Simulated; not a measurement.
Input file for the unnamed code:

Unnamed-code input:
```yaml
crystal:
  lattice:
    - [0.0, 3.0932283242, 3.0932283242]
    - [3.0932283242, 0.0, 3.0932283242]
    - [3.0932283242, 3.0932283242, 0.0]
  atoms:
    - { symbol: As, position: [0.75, 0.75, 0.75] }
    - { symbol: In, position: [0.0, 0.0, 0.0] }
kpoints:
  mp_grid: { grid: [11, 11, 11] }
  band_path:
    path:
      - [[0.0, 0.0, 0.0], [0.5, 0.0, 0.5], [0.625, 0.25, 0.625]]  # Γ-X-U
      - [[0.375, 0.375, 0.75], [0.0, 0.0, 0.0], [0.5, 0.5, 0.5], [0.5, 0.25, 0.75], [0.5, 0.0, 0.5]]  # K-Γ-L-W-X
    npoints: 18
basis: { xc_grid: 2 }
hamiltonian:
  xc: pbe
  pseudopotentials: { kind: paw }
scf:
  n_extra_bands: 8
  convergence: { dr2_threshold: 0.0000000001 }
  occupations: { method: gaussian, width: 0.05 }
checkpoint: { write: metal.run }
output:
  forces: true
  stress: true
  eigenvalues: true
  cutoff_correction: 700 eV
  dos:
    e_range: [-15.0, 12.0]
    de: 0.05
    nscf_kmesh: { grid: [17, 17, 17] }
    projected: { site_lists: { cell: [As, In] } }
```

Output (shortened):

```
Pseudopotentials: kind: paw
Pseudopotential: As, paw, valence charge 15
Pseudopotential: In, paw, valence charge 13
Functional definition: PBE
Crystal: 2 atoms, lattice volume = 59.192 Å³
Basis set: ecut = 420 eV, 1139 PW (Γ), exchange–correlation on 60×60×60 points (8 copies of the dense FFT grid, shifted against one another)
Bands: 22, of which v1, the nominal top of the filled ones, is band 14 counted from 1 (13 counted from 0)
Symmetry: 24 space group operations
Space group: F-43m (ITA 216), of the structure as read, at distance tolerance 3.9e-5 Å
k-points: 56 of 1331 (time reversal used)
Initial wavefunctions: pseudopotential atomic-orbital guess
Eigensolver: davidson
Functional: x = pbe(κ = 0.804, μ = 0.2195149727645171), c = pbe(β = 0.06672455060314922)
SCF iter   1: F=—  HF=-10454.472005 eV  |F-HF|=—  |Δ(HF+E_count)|=         —  Δρ=2.51e-3  dr2=8.31e-3  ethr=1.77e-3  ⟨swp⟩=6.0  Hψ=6160  notcnv=0
all-band conjugate gradients solve this SCF's bands
preconditioner: auto → none
SCF iter   2: F=—  HF=-10454.469033 eV  |F-HF|=—  |Δ(HF+E_count)|=   2.97e-3  Δρ=1.10e-3  dr2=8.38e-4  ethr=2.97e-5  ⟨swp⟩=2.0  Hψ=2441  notcnv=0  defer=184
SCF iter   3: F=—  HF=-10454.468855 eV  |F-HF|=—  |Δ(HF+E_count)|=   1.77e-4  Δρ=3.06e-4  dr2=7.99e-5  ethr=2.99e-6  ⟨swp⟩=2.0  Hψ=1551  notcnv=0  defer=184
SCF iter   4: F=—  HF=-10454.468913 eV  |F-HF|=—  |Δ(HF+E_count)|=   5.77e-5  Δρ=1.07e-4  dr2=8.16e-6  ethr=2.85e-7  ⟨swp⟩=2.0  Hψ=1273  notcnv=0  defer=184
SCF iter   5: F=—  HF=-10454.468927 eV  |F-HF|=—  |Δ(HF+E_count)|=   1.34e-5  Δρ=3.94e-5  dr2=1.09e-6  ethr=2.92e-8  ⟨swp⟩=2.0  Hψ=1833  notcnv=0  defer=184
SCF iter   6: F=—  HF=-10454.468927 eV  |F-HF|=—  |Δ(HF+E_count)|=   2.01e-7  Δρ=7.63e-6  dr2=2.52e-8  ethr=3.90e-9  ⟨swp⟩=2.0  Hψ=1833  notcnv=0  defer=184
SCF iter   7: F=—  HF=-10454.468927 eV  |F-HF|=—  |Δ(HF+E_count)|=   1.16e-8  Δρ=1.82e-6  dr2=1.38e-9  ethr=8.99e-11  ⟨swp⟩=2.0  Hψ=1833  notcnv=0  defer=184
SCF iter   8: F=—  HF=-10454.468927 eV  |F-HF|=—  |Δ(HF+E_count)|=  7.73e-10  Δρ=6.04e-7  dr2=1.38e-10  ethr=4.94e-12  ⟨swp⟩=2.0  Hψ=1833  notcnv=0  defer=184
SCF iter   9: F=-10454.468927 eV  HF=-10454.468927 eV  |F-HF|=7.28e-12  |Δ(HF+E_count)|=  1.60e-10  Δρ=1.11e-7  dr2=4.20e-12  ethr=1.00e-12  ⟨swp⟩=8.2  Hψ=5801  notcnv=0
SCF 1 converged in 9 iterations: F = -10454.468927 eV  dr2 = 4.20e-12
NSCF: frozen V_eff on 110 k-points
NSCF: frozen V_eff on 165 k-points
SCF converged after 9 iterations
Free energy (F): -10454.468927 eV
Harris-Foulkes:  -10454.468927 eV  (|F-HF|=7.28e-12)
Internal energy: -10454.468866 eV  (E = F + TS)
E sigma→0 (E₀):  -10454.468897 eV
Entropy (-TS):   -0.000060 eV (-0.030 meV/atom)
Estimated correction to a cutoff of 700 eV: -0.002463 eV
Fermi energy:    6.980195 eV
--- Per-component energies (eV) ---
  E_band       = -333.013500
  E_kinetic    = 345.284724
  E_local      = -3366.080000  (includes V_loc(G=0)·N_el)
  E_nonlocal   = -303.383444
  E_hartree    = 1620.500982
  E_xc         = -293.865602
  E_vxc        = -177.699734  (∫ρ·V_xc dr)
  E_paw        = -5990.603051  (= ΣΔE_a)
  E_vpaw       = -72.136936  (= ΣTr[D̂ρ^β])
  E_aug_tail   = 0.000034  (compensation charges beyond the density's cutoff)
  E_ewald      = -2466.322510
  E_smearing   = -0.000060  (= −TS)
  E_closure    = 0.000000  (closes the sum)
  Σ components = -10454.468927   (vs F -10454.468927, Δ=0.00e0)
  [band-id]    e_kinetic+e_local+e_nonlocal+2·e_hartree+e_vxc+e_vpaw+e_augmentation_tail = -333.013392   (vs E_band -333.013500, Δ=1.09e-4)
--- Forces (eV/Å), atoms counted from 1 ---
  atom   1  As     0.00000000     0.00000000     0.00000000
  atom   2  In     0.00000000     0.00000000     0.00000000
  max |Σ_I F_I| component: 2.38e-16 eV/Å
--- Stress (GPa, compression-positive) ---
        0.000003       0.000000       0.000000
        0.000000       0.000003       0.000000
        0.000000       0.000000       0.000003
  P = ⅓ Tr σ = 0.0000 GPa (0.000 kbar)
  The stress holds the Pulay correction. Without it, at fixed plane waves, as pw.x and ABINIT print it: P = -0.0311 GPa
  The stress includes an estimate of the error left by incomplete SCF convergence (largest component  0.0000 GPa; it does not cover the PAW one-centre terms).
--- Band table (eV; the first three rows and the last of 56) ---
  k-point 0: bands = ["-27.9387", "-27.9387", "-27.9387", "-27.9326", "-27.9326", "-7.2980", "-7.2980", "-7.2980", "-7.1983", "-7.1983", "-4.4797", "6.4209", "6.9645", "6.9645", "6.9645", "10.8465", "10.8465", "10.8465", "14.2504", "16.5103", "16.5103", "17.3057"]
  k-point 1: bands = ["-27.9387", "-27.9386", "-27.9386", "-27.9326", "-27.9326", "-7.3061", "-7.2955", "-7.2955", "-7.1984", "-7.1984", "-4.4038", "5.4825", "6.8692", "6.8692", "7.6459", "10.8665", "10.9912", "10.9912", "14.7307", "15.9221", "15.9221", "16.9351"]
  k-point 2: bands = ["-27.9387", "-27.9386", "-27.9386", "-27.9326", "-27.9326", "-7.3270", "-7.2892", "-7.2892", "-7.1982", "-7.1982", "-4.1865", "4.2619", "6.6433", "6.6433", "8.0404", "11.2682", "11.3097", "11.3097", "15.3852", "15.4533", "15.4533", "16.9338"]
  k-point 55: bands = ["-27.9387", "-27.9386", "-27.9383", "-27.9326", "-27.9324", "-7.4207", "-7.2590", "-7.2403", "-7.2099", "-7.1915", "-2.7297", "1.5543", "4.1388", "4.6358", "10.4697", "11.3099", "12.0525", "13.2226", "15.9272", "17.7160", "18.7181", "19.2786"]
  band table: 22 of 22 bands, residual norms ≤ 1.0e-3 eV
```

Cost: very roughly 40 core-seconds on shared cores.

The PBE relaxation kept the symmetry of its start; phonons on a q-mesh show no instability. The measured gap is 0.44 eV (E0, Γ; static lattice; as given in arXiv:2302.06325), which this level misses. Scalar-relativistic: spin–orbit coupling is off unless named, which matters more the heavier the elements.

Potentials: the later of the program's two PAW sets.

The unnamed code is a plane-wave DFT program.
